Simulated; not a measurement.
# SiH2O (triplet): from Hartree-Fock to the top rungs at distance O1–H3 along a hydrogen transfer = 0.960 Å, cc-pVDZ, part 2 of 2

Gaussian basis; cc-pVDZ, core rule «outside noble gas», up to 6 orbitals frozen. The steps go on from the part before.

### Step 8. CCSDT(Q) on UHF

File in.yaml:

```yaml
crystal:
  periodic: [false, false, false]
  atoms:
    - {symbol: O, position_ang: [-0.943555, -0.231644, 0.000000]}
    - {symbol: H, position_ang: [-1.192864, 0.694932, 0.000000]}
    - {symbol: H, position_ang: [0.015974, -0.231644, 0.000000]}
    - {symbol: Si, position_ang: [2.120445, -0.231644, 0.000000]}
basis:
  gaussian: {orbitals: cc-pVDZ}
magnetization: {spin_polarized: true, initial_magnetization: 2}
correlation: {method: ccsdt_q, electrons: outside_noble_gas}
```

Launch:

```console
$ dft run in.yaml --threads 1 --pin off --events-out ev --progress --plain --max-ram 2393MiB
```

Log, shortened:

```text
Functional definition: HF
  name "HF"
  cite "Fock, Z. Phys. 61, 126 (1930) doi:10.1007/BF01340294"
  parent pbe
[...]
738 factors; integrals over basis functions are off by at most 1.5e-7 eV
[...]
mean field -9928.41246945 eV, -364.8624285325 hartree, gradient 7.9e-6 eV, S^2 2.012137; 11 other end points of the search recorded, 0 dependent functions left out
determinant -9928.41246945 eV, -364.8624285325 hartree, with singles and doubles -9936.03008129 eV, -365.1423706045 hartree
determinant -9928.39980343 eV, -364.8619630649 hartree, with singles and doubles -9936.01396809 eV, -365.1417784553 hartree
determinant -9928.35868567 eV, -364.8604520150 hartree, with singles and doubles -9935.98741533 eV, -365.1408026593 hartree
determinant -9928.41246945 eV, -364.8624285325 hartree, with singles and doubles -9936.03017806 eV, -365.1423741607 hartree
determinant -9928.39980343 eV, -364.8619630649 hartree, with singles and doubles -9936.01411299 eV, -365.1417837801 hartree
determinant -9928.35868567 eV, -364.8604520150 hartree, with singles and doubles -9935.98714249 eV, -365.1407926324 hartree
6 core orbitals not correlated: weight in the atoms' cores, before any rotation towards them, 1.000 or more for the frozen orbitals, at most 0.000 for the correlated occupied ones
reference -9928.41246945 eV, -364.8624285325 hartree; 7, 5 occupied and 29, 31 virtual orbitals, 738 factors
second order -6.86673842 eV of doubles, -0.00000000 eV of singles
cycle   1  -7.32979303 eV  change   -4.6e-1 eV  update   7.3e-2
[...]
cycle  20  -7.76478323 eV  change    1.3e-7 eV  update   5.8e-7
perturbative correction -0.01560168 eV, -0.0005733513 hartree
Total energy: -9936.19285436 eV, -365.1483524043 hartree
```

Run time: 29 s. Hardware: 1 thread of Arm Neoverse V1, shared host; peak memory 0.35 GiB.

From the report: ⟨S²⟩ of the determinant 2.012 (pure triplet: 2.00); correlation -7.7804 eV; T1 0.010; largest double amplitude 0.10.

### Step 9. CASSCF and MRCISD+Q, 4 electrons in 4 orbitals

Changes to in.yaml since step 8:

```diff
@@ -9,3 +9,3 @@
   gaussian: {orbitals: cc-pVDZ}
-magnetization: {spin_polarized: true, initial_magnetization: 2}
-correlation: {method: ccsdt_q, electrons: outside_noble_gas}
+magnetization: {spin_polarized: false, initial_magnetization: 2}
+correlation: {method: fic_mrcisd_q, electrons: outside_noble_gas, active_space: {window: {electrons: 4, orbitals: 4}}}
```

The command is unchanged.

Log, shortened:

```text
Functional definition: HF
  name "HF"
  cite "Fock, Z. Phys. 61, 126 (1930) doi:10.1007/BF01340294"
  parent pbe
[...]
401 factors; integrals over basis functions are off by at most 1.4e-3 eV
[...]
mean field -9928.30627543 eV, -364.8585259742 hartree, gradient 2.3e-6 eV, S^2 2.000000; 10 other end points of the search recorded, 0 dependent functions left out
reference -9928.30627543 eV, -364.8585259742 hartree; 13, 11 occupied and 29, 31 virtual orbitals, 401 factors
state -9928.87485570 eV, -364.8794209137 hartree
contracted CI cycle   1: correlation 0.00000000 eV, 0.0000000000 hartree, residual 2.65e1 eV
contracted CI cycle   2: correlation -6.41348984 eV, -0.2356914045 hartree, residual 4.39e0 eV
contracted CI cycle   3: correlation -6.61832034 eV, -0.2432187866 hartree, residual 1.07e0 eV
contracted CI cycle   4: correlation -6.63332582 eV, -0.2437702275 hartree, residual 2.84e-1 eV
contracted CI cycle   5: correlation -6.63450673 eV, -0.2438136252 hartree, residual 9.85e-2 eV
contracted CI cycle   6: correlation -6.63464078 eV, -0.2438185515 hartree, residual 3.20e-2 eV
contracted CI cycle   7: correlation -6.63465539 eV, -0.2438190884 hartree, residual 1.21e-2 eV
contracted CI cycle   8: correlation -6.63465763 eV, -0.2438191707 hartree, residual 4.79e-3 eV
contracted CI cycle   9: correlation -6.63465796 eV, -0.2438191831 hartree, residual 1.82e-3 eV
contracted CI cycle  10: correlation -6.63465801 eV, -0.2438191848 hartree, residual 6.08e-4 eV
state -9928.87485570 eV, -364.8794209137 hartree; corrected -9936.13457908 eV, -365.1462108273 hartree
Total energy: -9936.13457908 eV, -365.1462108273 hartree
```

It took 2.9 s on 1 thread of Arm Neoverse V1, shared host.

From the report: 36 determinants; active occupations 1.98, 1.00, 1.00, 0.02.

### Step 10. CASSCF and NEVPT2, 4 electrons in 4 orbitals

Changes to in.yaml since step 9:

```diff
@@ -10,2 +10,2 @@
 magnetization: {spin_polarized: false, initial_magnetization: 2}
-correlation: {method: fic_mrcisd_q, electrons: outside_noble_gas, active_space: {window: {electrons: 4, orbitals: 4}}}
+correlation: {method: sc_nevpt2, electrons: outside_noble_gas, active_space: {window: {electrons: 4, orbitals: 4}}}
```

Same command.

Log, shortened:

```text
Functional definition: HF
  name "HF"
  cite "Fock, Z. Phys. 61, 126 (1930) doi:10.1007/BF01340294"
  parent pbe
[...]
401 factors; integrals over basis functions are off by at most 1.4e-3 eV
[...]
mean field -9928.30627543 eV, -364.8585259742 hartree, gradient 2.3e-6 eV, S^2 2.000000; 10 other end points of the search recorded, 0 dependent functions left out
reference -9928.30627543 eV, -364.8585259742 hartree; 13, 11 occupied and 29, 31 virtual orbitals, 401 factors
state -9928.87485570 eV, -364.8794209137 hartree
state -9928.87485570 eV, -364.8794209137 hartree; corrected -9935.29120836 eV, -365.1152175250 hartree
Total energy: -9935.29120836 eV, -365.1152175250 hartree
```

Wall time 2.5 s (1 thread of Arm Neoverse V1, shared host).

From the report: 36 determinants; active occupations 1.98, 1.00, 1.00, 0.02.

### Step 11. CASSCF and MRCISD+Q, 12 electrons in 10 orbitals

Changes to in.yaml since step 10:

```diff
@@ -10,2 +10,2 @@
 magnetization: {spin_polarized: false, initial_magnetization: 2}
-correlation: {method: sc_nevpt2, electrons: outside_noble_gas, active_space: {window: {electrons: 4, orbitals: 4}}}
+correlation: {method: fic_mrcisd_q, electrons: outside_noble_gas, active_space: {window: {electrons: 12, orbitals: 10}, shells: [{species: H, l: s, shell: 1}, {species: O, l: s, shell: 2}, {species: O, l: p, shell: 2}, {species: Si, l: s, shell: 3}, {species: Si, l: p, shell: 3}]}}
```

Launched as before.

Log, shortened:

```text
Functional definition: HF
  name "HF"
  cite "Fock, Z. Phys. 61, 126 (1930) doi:10.1007/BF01340294"
  parent pbe
[...]
738 factors; integrals over basis functions are off by at most 1.5e-7 eV
[...]
mean field -9928.30630968 eV, -364.8585272331 hartree, gradient 2.3e-6 eV, S^2 2.000000; 10 other end points of the search recorded, 0 dependent functions left out
reference -9928.30630968 eV, -364.8585272331 hartree; 13, 11 occupied and 29, 31 virtual orbitals, 738 factors
state -9930.14797363 eV, -364.9262071347 hartree
contracted CI cycle   1: correlation 0.00000000 eV, 0.0000000000 hartree, residual 2.44e1 eV
contracted CI cycle   2: correlation -5.33965371 eV, -0.1962286543 hartree, residual 4.60e0 eV
contracted CI cycle   3: correlation -5.54218668 eV, -0.2036716038 hartree, residual 1.05e0 eV
contracted CI cycle   4: correlation -5.55447878 eV, -0.2041233303 hartree, residual 2.74e-1 eV
contracted CI cycle   5: correlation -5.55519452 eV, -0.2041496332 hartree, residual 6.28e-2 eV
contracted CI cycle   6: correlation -5.55523793 eV, -0.2041512284 hartree, residual 1.56e-2 eV
contracted CI cycle   7: correlation -5.55524042 eV, -0.2041513201 hartree, residual 3.76e-3 eV
contracted CI cycle   8: correlation -5.55524057 eV, -0.2041513256 hartree, residual 9.59e-4 eV
contracted CI cycle   9: correlation -5.55524058 eV, -0.2041513259 hartree, residual 2.67e-4 eV
state -9930.14797363 eV, -364.9262071347 hartree; corrected -9936.12532542 eV, -365.1458707614 hartree
Total energy: -9936.12532542 eV, -365.1458707614 hartree
Checks for a lower state left out: starts, orbital_swaps
```

Run time: 13 s. Hardware: 1 thread of Arm Neoverse V1, shared host; peak memory 0.54 GiB.

From the report: 21,952 determinants; active occupations 2.00, 2.00, 1.98, 1.98, 1.96, 1.00, 1.00, 0.04, 0.02, 0.02.

### Step 12. CASSCF and NEVPT2, 12 electrons in 10 orbitals

File in.yaml:

```yaml
crystal:
  periodic: [false, false, false]
  atoms:
    - {symbol: O, position_ang: [-0.943555, -0.231644, 0.000000]}
    - {symbol: H, position_ang: [-1.192864, 0.694932, 0.000000]}
    - {symbol: H, position_ang: [0.015974, -0.231644, 0.000000]}
    - {symbol: Si, position_ang: [2.120445, -0.231644, 0.000000]}
basis:
  gaussian: {orbitals: cc-pVDZ}
magnetization: {spin_polarized: false, initial_magnetization: 2}
correlation: {method: sc_nevpt2, electrons: outside_noble_gas, active_space: {window: {electrons: 12, orbitals: 10}, shells: [{species: H, l: s, shell: 1}, {species: O, l: s, shell: 2}, {species: O, l: p, shell: 2}, {species: Si, l: s, shell: 3}, {species: Si, l: p, shell: 3}]}}
```

Same command.

Log, shortened:

```text
Functional definition: HF
  name "HF"
  cite "Fock, Z. Phys. 61, 126 (1930) doi:10.1007/BF01340294"
  parent pbe
[...]
738 factors; integrals over basis functions are off by at most 1.5e-7 eV
[...]
mean field -9928.30630968 eV, -364.8585272331 hartree, gradient 2.3e-6 eV, S^2 2.000000; 10 other end points of the search recorded, 0 dependent functions left out
reference -9928.30630968 eV, -364.8585272331 hartree; 13, 11 occupied and 29, 31 virtual orbitals, 738 factors
state -9930.14797363 eV, -364.9262071347 hartree
state -9930.14797363 eV, -364.9262071347 hartree; corrected -9935.03415872 eV, -365.1057711250 hartree
Total energy: -9935.03415872 eV, -365.1057711250 hartree
Checks for a lower state left out: starts, orbital_swaps
```

Wall time 9.5 s (1 thread of Arm Neoverse V1, shared host).

From the report: 21,952 determinants; active occupations 2.00, 2.00, 1.98, 1.98, 1.96, 1.00, 1.00, 0.04, 0.02, 0.02.

### Step 13. How many determinants matter

Natural occupations of the CASSCF valence state about the gap (report; correlated orbitals 2 to 10): 1.999, 1.978, 1.976, 1.961, 1.000, 1.000, 0.044, 0.023, 0.020. The count of effectively unpaired electrons, Σ n²(2 − n)², is 2.02; a single determinant of this spin has 2.

### Step 14. All levels against the top one

The yardstick is UCCSDT(Q), where the cluster series has nearly closed. Rows without a time come out of other runs: HF, MP2 and CCSD of CCSD(T), CCSDT of CCSDT(Q), CASSCF and MRCISD of the multireference runs.

Differences are taken before rounding.

```csv
method,energy from the lowest RHF (meV),from UCCSDT(Q) (meV),time
RHF,0.0,+7886.6,
UHF,-106.2,+7780.4,
RMP2,-6969.1,+917.5,
UMP2,-6972.9,+913.7,
CISD,-7115.8,+770.8,2.6 s
RCCSD,-7720.0,+166.5,
UCCSD,-7723.9,+162.7,
RCCSD(T),-7853.8,+32.8,6 s
UCCSD(T),-7854.4,+32.2,6 s
BCCD(T),-7853.9,+32.6,6.5 s
RCCSDT,-7870.8,+15.8,
UCCSDT,-7871.0,+15.6,
RCCSDT(Q),-7886.2,+0.4,34 s
UCCSDT(Q),-7886.6,0,29 s
CASSCF pair,-568.6,+7318.0,
NEVPT2 pair,-6984.9,+901.6,2.5 s
MRCISD pair,-7203.2,+683.3,
MRCISD+Q pair,-7828.3,+58.3,2.9 s
CASSCF valence,-1841.7,+6044.9,
NEVPT2 valence,-6727.9,+1158.7,9.5 s
MRCISD valence,-7396.9,+489.6,
MRCISD+Q valence,-7819.0,+67.5,13 s
```

Among the levels timed on like hardware and quicker than the yardstick, those that no quicker one beats, quickest first: NEVPT2 pair (2.5 s, +901.6 meV); CISD (2.6 s, +770.8 meV); MRCISD+Q pair (2.9 s, +58.3 meV); UCCSD(T) (6 s, +32.2 meV).

### Step 15. Outcome

What follows sums up all 2 parts.

```
                         quantity                                                   value
   UCCSDT(Q) below the RHF energy                                              -7.8866 eV
              RMP2 from UCCSDT(Q)                                              +917.5 meV
              UMP2 from UCCSDT(Q)                                              +913.7 meV
             RCCSD from UCCSDT(Q)                                              +166.5 meV
          RCCSD(T) from UCCSDT(Q)                                               +32.8 meV
          UCCSD(T) from UCCSDT(Q)                                               +32.2 meV
         RCCSDT(Q) from UCCSDT(Q)                                                +0.4 meV
       NEVPT2 pair from UCCSDT(Q)                                              +901.6 meV
     MRCISD+Q pair from UCCSDT(Q)                                               +58.3 meV
    NEVPT2 valence from UCCSDT(Q)                                             +1158.7 meV
levels within 1 kcal/mol (43 meV)  RCCSD(T), UCCSD(T), BCCD(T), RCCSDT, UCCSDT, RCCSDT(Q)
                    T1 diagnostic                                                   0.016
   effectively unpaired electrons                                                    2.02
```

**Reading.** RCCSD(T) misses by +32.8 meV, 0.4 % of the correlation energy. One determinant dominates. Of the multireference levels listed MRCISD+Q pair comes nearest in total energy (+58.3 meV), which doesn't show that its space is the better one. These misses are within one basis, not against nature; the frozen cores of restricted and unrestricted runs differ, which can shift their rows.

For cost: UCCSD(T) gets within 32.2 meV in 6 s, where UCCSDT(Q) took 29 s; the quickest level in the cost chart, NEVPT2 pair, takes 2.5 s and misses by 901.6 meV.
